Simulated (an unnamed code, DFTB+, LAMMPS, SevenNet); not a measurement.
**Elastic constant C13 of α-quartz (SiO2): levels of theory against measurement**

Reference value: 11.8 GPa (measured, 298 K, not corrected to a static lattice, C14's sign depends on the axes; as tabulated in Xie et al. (2023), arXiv:2212.00284).

| level (code) | value (GPa) | cell (Å³/atom) |
|---|---|---|
| ionic model sierka1997 (shell model, LAMMPS) | 28.7 | 12.62 |
| ionic model teter-deng-du (rigid ions, LAMMPS) | 3.47 | 13.50 |
| Vashishta SiO.1990.vashishta (LAMMPS) | 70.9 | 11.91 |
| DFTB Si–O set cp2k-nonscc-sid (DFTB+) | 1.80 | 12.29 |
| SevenNet-0 | 13.3 | 13.37 |
| LDA (unnamed code) | 10.3 | 12.22 |
| PBE (unnamed code) | 8.69 | 13.38 |
| PBEsol (unnamed code) | … | 12.84 |
| r²SCAN (unnamed code) | … | 12.62 |
| HSE06 (unnamed code) | … | 13.07 |

Q: Fill in the missing entries.

A: 
- PBEsol (unnamed code), value (GPa): 7.88
- r²SCAN (unnamed code), value (GPa): 12.0
- HSE06 (unnamed code), value (GPa): 6.95

Differences against the reference: ionic model sierka1997 +143 %, ionic model teter-deng-du -71 %, Vashishta SiO.1990.vashishta +501 %, DFTB Si–O set cp2k-nonscc-sid -85 %, SevenNet-0 +12.7 %, LDA -12.7 %, PBE -26 %, PBEsol -33 %, r²SCAN +1.7 %, HSE06 -41 %.

The reference is not for a static lattice or low temperature, so close values are not ranked against it. Off by more than 25 %, or 35 % on the side where a correction would as a rule narrow the miss (bounds picked here): Vashishta SiO.1990.vashishta (+501 %), ionic model sierka1997 (+143 %), DFTB Si–O set cp2k-nonscc-sid (-85 %), ionic model teter-deng-du (-71 %), HSE06 (-41 %), PBEsol (-33 %), PBE (-26 %).

The measured value isn't corrected to a static lattice, so vibrations enter the comparison.  DFTB Si–O set cp2k-nonscc-sid: this tight-binding set is not self-consistent in the charges. Each level is taken at its own relaxed cell. Cutoffs differ between the levels. The unnamed code's density-functional and Hartree–Fock values are scalar-relativistic unless marked +SOC, with PAW data made under PBE.

Empirical potentials (Vashishta SiO.1990.vashishta, ionic model sierka1997, ionic model teter-deng-du) are fitted to chosen data: where that held the value shown, agreement is built in, and what lay outside the fit can be far off. Machine-learned potentials (SevenNet-0) are trained on DFT data: a solid inside that data is no test of them.

Differences are worked out from the printed values.
